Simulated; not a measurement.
MgS (rock salt, space group No. 225), plane-wave PAW r²SCAN, all energies at zero smearing, with the estimated change up to a 700 eV cutoff added, with one set of potentials and settings (totals compare only within such a set). Cell of 2 atoms (1 Mg, 1 S): -2835.572 eV.

```csv
element,reference phase,E (eV/atom)
Mg,"P6_3/mmc, 2 atoms in the cell",-1926.4080
S,"P2/c, 32 atoms in the cell",-905.8150
```

Formation energy per atom, worked out: (-2835.572 − 1×(-1926.4080) − 1×(-905.8150))/2 = -1.675 eV/atom (-162 kJ per mol of atoms), at 0 K, without zero-point energy or fitted corrections.

Measured, for comparison: ΔH_f (eV/atom) -1.79 [room temperature; 298 K; as given in Yubo Zhang, Daniil A. Kitchaev, Julia Yang et al., npj Computational Materials (2018), doi:10.1038/s41524-018-0065-z] against -1.67. The calculation is for a static lattice.

Space group Fm-3m (rock salt). The r²SCAN relaxation kept the symmetry of its start. The references are the lowest solids computed at this level, not always the standard phases.

Potentials: the earlier of the program's two PAW sets. The files were generated under PBE; for other functionals the program regenerates the frozen cores, and for LDA and PBEsol the local potential too.
